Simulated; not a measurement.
System: rock-salt ScN. Method: BLYP (PAW).

Numerical settings: plane-wave cutoff 520 eV, 14×14×14 k mesh, Fermi–Dirac smearing 0.01 eV, scalar-relativistic PAW data made under PBE.

The cell is scaled about its equilibrium volume:

| V (Å³/atom) | P (GPa) | direct gap at Γ (eV) | smallest gap on the k mesh (eV) |
|---|---|---|---|
| 11.082 | 13.28 | 2.445 | 0.041 |
| 11.317 | 8.39 | 2.413 | 0.078 |
| 11.553 | 3.98 | 2.381 | 0.113 |
| 11.789 | 0.01 | 2.348 | 0.145 |
| 12.025 | -3.58 | 2.316 | 0.174 |
| 12.260 | -6.82 | 2.283 | 0.201 |
| 12.496 | -9.74 | 2.250 | 0.225 |

The fundamental gap (0.14 eV at the equilibrium volume, with added k points) lies elsewhere than Γ–Γ.

Measured, for comparison: band gap 0.9 ± 0.1 eV (temperature not stated, not corrected to a static lattice, indirect Γ-X, our sources range from 0.90 to 1.30; as tabulated in Qteish et al. (2006), arXiv:cond-mat/0611435).

The program is a first-principles code.
